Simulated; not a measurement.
## bcc Mo, cohesive energy

Reference value: 6.84 eV/atom (measured, finite-temperature (and zero-point) corrections as in the cited sets; as tabulated in Jana et al. (2018), arXiv:1807.00350).

Q: Which of these levels comes closest to the reference?
A) PBE-D4
B) r²SCAN-D4
C) HSE06
D) PBE

A: A, PBE-D4

```tsv
level (code)	value (eV/atom)	cell (Å³/atom)	error (eV/atom)
PBE	6.31	15.79	-0.53
PBE-D4	6.92	15.44	+0.08
r²SCAN-D4	5.83	15.54	-1.01
HSE06	5.27	15.43	-1.57
```

Closest of these to the reference: PBE-D4 (+0.08 eV/atom). HSE06 (-1.57 eV/atom) lies farthest from it. Of these only PBE-D4 lands within 0.2 eV/atom.

The free atom is in its septet ground state (six unpaired electrons) at every level. Each level is taken at its own relaxed cell. Cutoffs and k meshes differ between the levels. The program's density-functional and Hartree–Fock values are scalar-relativistic unless marked +SOC, with PAW data made under PBE.

Differences are worked out from the printed values.
